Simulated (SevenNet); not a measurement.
hcp Mg

All values below come from the machine-learned potential SevenNet-l3i5 (trained on PBE and PBE+U data).

Cell (relaxed at this level):

```cif
data_Mg2
_chemical_formula_sum 'Mg2'
_space_group_name_H-M_alt 'P 1'
_space_group_IT_number 1
_cell_length_a 3.19926
_cell_length_b 3.19926
_cell_length_c 5.17050
_cell_angle_alpha 90.000
_cell_angle_beta 90.000
_cell_angle_gamma 120.000
loop_
_space_group_symop_operation_xyz
  'x, y, z'
loop_
_atom_site_label
_atom_site_type_symbol
_atom_site_fract_x
_atom_site_fract_y
_atom_site_fract_z
_atom_site_occupancy
Mg1 Mg 0.66667 0.33333 0.75000 1
Mg2 Mg 0.33333 0.66667 0.25000 1
```

```yaml
bulk modulus B0: 36.8 GPa
elastic constant C11: 51.6 GPa
elastic constant C12: 29.3 GPa
elastic constant C13: 30.3 GPa
elastic constant C33: 48.9 GPa
elastic constant C44: 11.2 GPa
vacancy_formation_energy: 0.72 eV
```

Measured, for comparison: elastic constant C11 63.5 GPa, elastic constant C12 25.9 GPa, elastic constant C13 21.7 GPa, elastic constant C33 66.5 GPa, elastic constant C44 18.4 GPa (0 K, extrapolated to 0 K; zero-point effects included; as tabulated in Ibrahim et al. (2023), arXiv:2305.03577); vacancy formation energy 0.73 ± 0.2 eV (midpoint of the printed range, monovacancy, our sources range from 0.73 to 0.79; as tabulated in Houze et al. (2007), arXiv:0708.0075). Computed (rounded) less measured: elastic constant C11 -19 %, elastic constant C12 +13 %, elastic constant C13 +40 %, elastic constant C33 -26 %, elastic constant C44 -39 %, vacancy formation energy -0.010 eV (-0.010 eV to -0.070 eV over the range).

A machine-learned potential is trained on density-functional data: it inherits that level's misses and adds fitting errors of its own.

Elastic constants are with the ions relaxed.
